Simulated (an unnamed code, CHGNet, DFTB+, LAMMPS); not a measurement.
## fcc Ni, elastic constant C44

Reference value: 132 GPa (measured, 0 K, low-temperature values given for 0 K; zero-point effects included; as tabulated in Li et al. (2021), arXiv:2102.01972).

Problem. What do ADP Ni.adp, EAM u3, GFN1-xTB, CHGNet 0.3.0, LDA, PBE, PBEsol give, and how far is each from the reference?

Solution. 
```tsv
level (code)	value (GPa)	cell (Å³/atom)	difference (%)
ADP Ni.adp (LAMMPS)	130	10.90	-1.5
EAM u3 (LAMMPS)	128	10.90	-3.0
GFN1-xTB (DFTB+)	17.2	14.02	-87
CHGNet 0.3.0 (CHGNet)	102	10.75	-23
LDA (unnamed code)	161	10.03	+22
PBE (unnamed code)	133	10.89	+0.8
PBEsol (unnamed code)	154	10.38	+16.7
```

Leaving aside ADP Ni.adp, EAM u3, which can be fitted to such values or carry a doubt: Of these levels PBE (+0.8 %) comes nearest. GFN1-xTB (-87 %) misses by most. Within 20 %: PBE, PBEsol.

The measured value isn't corrected to a static lattice, so vibrations enter the comparison. Spin-polarised runs: LDA (parallel moments), PBE (parallel moments), PBEsol (parallel moments). GFN1-xTB: the relaxed volume lies over a fifth from the starting cell. GFN1-xTB: the method was fitted mainly to molecules. Each level is taken at its own relaxed cell. The unnamed code's density-functional and Hartree–Fock values are scalar-relativistic unless marked +SOC, with PAW data made under PBE.

Empirical potentials (ADP Ni.adp, EAM u3) are fitted to chosen data, which need not cover the solid at hand: agreement can be built in, and what lay outside the fit can be far off. Machine-learned potentials (CHGNet 0.3.0) are trained on DFT data, which may include these solids.

Differences are worked out from the printed values.

The unnamed code is a program for electronic structure.
